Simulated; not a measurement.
Q: SnS in space group Pnma (No. 62; Sn on 4c, S on 4c) is relaxed with plane-wave PAW r²SCAN. What lattice parameters of the conventional cell result?

A: a = 8.435 Å, b = 3.907 Å, c = 6.260 Å.

Q: Give the free coordinates with the occupied sites.

A: In one choice of origin and axes:

```tsv
atom	site	symmetry	x	y	z
Sn	4c	.m.	0.0141	0.7500	0.2362
S	4c	.m.	0.1747	0.2500	0.4160
```

Q: Is it a metal or does it have a gap at this level?

A: A gap of 1.05 eV, indirect.

Measured, for comparison: gap (eV) 1.08 [compiled measured gap; temperature not stated; as given in Manish Kothakonda, Aaron D. Kaplan, Eric B. Isaacs et al., ACS Materials Au (2022), arXiv:2208.02841] against 1.05 (1.04 with spin–orbit coupling); HSE06 1.27. The calculation is for a static lattice.

Symmetry was held in the r²SCAN relaxation. The volume moved by 53 % from the start of the relaxation. Scalar-relativistic: spin–orbit coupling is off unless named, which matters more the heavier the elements.

Potentials: the later of the program's two PAW sets.
